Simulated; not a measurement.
**HfSi: computed property card**

HfSi:
```cif
data_Hf4Si4
_chemical_formula_sum 'Si4 Hf4'
_space_group_name_H-M_alt 'P 1'
_space_group_IT_number 1
_cell_length_a 6.77034
_cell_length_b 3.72620
_cell_length_c 5.16356
_cell_angle_alpha 90.000
_cell_angle_beta 90.000
_cell_angle_gamma 90.000
loop_
_space_group_symop_operation_xyz
  'x, y, z'
loop_
_atom_site_label
_atom_site_type_symbol
_atom_site_fract_x
_atom_site_fract_y
_atom_site_fract_z
_atom_site_occupancy
Si1 Si 0.04331 0.25000 0.64044 1
Si2 Si 0.45669 0.75000 0.14044 1
Si3 Si 0.54331 0.25000 0.85956 1
Si4 Si 0.95669 0.75000 0.35956 1
Hf1 Hf 0.17545 0.25000 0.12636 1
Hf2 Hf 0.32455 0.75000 0.62636 1
Hf3 Hf 0.67545 0.25000 0.37364 1
Hf4 Hf 0.82455 0.75000 0.87364 1
```

Space group Pnma (No. 62); conventional cell a = 6.770 Å, b = 3.726 Å, c = 5.164 Å, α = β = γ = 90.00°.

Method: LDA (plane waves, PAW). The cell and atoms are relaxed at this level. Other levels are named where they apply.

### Cell and energy

- Volume per atom = 16.28 Å³
- Density = 10.53 g/cm³
- Formation energy from the elements (no fitted shifts) = -87 kJ/mol of atoms

### Electronic structure

Electronic character: metallic (no gap)
Density of states at the Fermi level: 0.17 states/eV per atom (mean over ±0.08 eV)

### Mechanics

Bulk modulus (Birch–Murnaghan fit): 166 GPa
Pressure derivative B′: 4.1

### Phonons

Highest zone-centre frequency: 12.48 THz
Zone-centre stability: no imaginary mode at Γ

Measured values beside these (the calculation is for a static lattice, so differences also hold thermal and zero-point effects unless the basis says static lattice):

```tsv
quantity	measured	LDA	basis and source
ΔH_f (eV/atom)	-0.73	-0.91	room temperature; 298 K; as given in Amanda Wang, Ryan Kingsbury, Matthew McDermott et al., Scientific Reports (2021), doi:10.1038/s41598-021-94550-5
```

The workflow started from an entry of the Crystallography Open Database (COD). Whether it is the stable phase at ambient conditions was not checked. The LDA relaxation kept the symmetry of its start. The run is not spin-polarised. As this level gives no gap, phonon frequencies hold no LO–TO term and depend on the k-mesh and smearing (Fermi–Dirac, 0.1 eV here). The references are the lowest solids computed at this level, not always the standard phases. Spin–orbit coupling is left out wherever it is not named.

Potentials: the later of the program's two PAW sets.
